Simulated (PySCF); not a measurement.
**TDDFT beside published excitation energies**

Published values to compare with (the computed states carry no symmetry labels, so the two lists aren't matched line by line):

| state | E (eV) | f | kind of transition | source |
| --- | --- | --- | --- | --- |
| 3A2(n→π*) | 2.14 |  | 0-0 transition | [1] |
| 1A2(n→π*) | 2.33 |  | 0-0 transition | [1] |
| 3A2(n→π*) | 2.33 |  | vertical absorption | [2] |
| 1A2(n→π*) | 2.53 |  | vertical absorption | [2] |
| 3A1(π→π*) | 3.45 |  | vertical absorption | [2] |
| 1B2(n→4s) | 5.49 |  | 0-0 transition | [1] |
| 1B2(n→3s) | 5.56 | 0.052 | vertical absorption | [2] |
| 1A1(π→π*) | 5.64 |  | 0-0 transition | [1] |
| 1A1(π→π*) | 5.88 | 0.242 | vertical absorption | [2] |
| 1B2(n→4p) | 6.40 |  | 0-0 transition | [1] |
| 1B2(n→3p) | 6.51 | 0.028 | vertical absorption | [2] |
| 1A1(n→4p) | 6.52 |  | 0-0 transition | [1] |
| 1A1(n→3p) | 6.61 | 0.023 | vertical absorption | [2] |

[1] measured, gas; Loos, Lipparini, Boggio-Pasqua, Scemama, Jacquemin (2019), arXiv:1912.04173, literature columns
[2] computed, theoretical best estimate (aug-cc-pVTZ, frozen core, CC3 geometry), gas; Veril, Scemama, Caffarel, Lipparini, Boggio-Pasqua, Jacquemin, Loos, WIREs Comput. Mol. Sci. 2021, 11, e1517 (QUESTDB)

Compound: thioacetone, C₃H₆S.
Bonds: C1–C2, C2–C3, C2–S4 (double). Hydrogens: H5, H6, H7 on C1; H8, H9, H10 on C3.

Method: PySCF 2.14.0, density-fitted response routines, TDDFT CAM-B3LYP/def2-SVPD, vertical, gas phase, core orbitals frozen in the response. Isolated species at its PBE0-D3(BJ)/def2-SVP geometry, gas phase.

Computed singlets: 2.57 eV (f 0.000); 5.80 eV (f 0.283); 5.98 eV (f 0.070); 6.51 eV (f 0.000); 6.63 eV (f 0.012); 7.24 eV (f 0.000); 7.26 eV (f 0.000); 7.34 eV (f 0.002); 7.45 eV (f 0.022); 7.63 eV (f 0.007). Computed triplets (Tamm–Dancoff): 2.12, 3.22, 5.74, 5.84 eV.

Question: How does the lowest computed singlet compare with the best estimate listed for the lowest singlet (vertical absorption)?

Answer: 2.57 eV against 2.53 eV for 1A2(n→π*) [2]: a difference of +0.04 eV. Geometry and basis of the two calculations needn't be the same.

Question: How does the lowest computed triplet compare with the best estimate listed for the lowest triplet (vertical absorption)?

Answer: 2.12 eV against 2.33 eV for 3A2(n→π*) [2]: a difference of -0.21 eV. Geometry and basis of the two calculations needn't be the same.

Adiabatic (Te) and 0-0 energies refer to the relaxed excited state and aren't the vertical quantity computed here.

All these states lie below the vertical ionisation energy of 8.59 eV (ΔSCF).

The TDDFT CAM-B3LYP/def2-SVPD run behind this (10 atoms in its input) took 32 s of wall time on one thread of Arm Neoverse V2, with a peak memory of 0.61 GiB. The host was shared, so the time is rough.
